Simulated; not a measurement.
In r²SCAN in a plane-wave PAW code, Cu in the fcc (Cu type) structure (Fm-3m) relaxes to a = 3.578 Å. Cu has 12 nearest neighbours from 2.53 Å (cuboctahedral).

Electronic character: metallic (no gap).

Measured, for comparison: a (Å) 3.595 [static lattice; 0 K; as given in Gábor I. Csonka, John P. Perdew, Adrienn Ruzsinszky et al., Physical Review B (2009), arXiv:0903.4037] against 3.578. The calculation is for a static lattice.

The cell was relaxed with r²SCAN under the symmetry of its start. No spin polarisation was allowed.

Potentials: the earlier of the program's two PAW sets. The files were generated under PBE; for other functionals the program regenerates the frozen cores, and for LDA and PBEsol the local potential too.
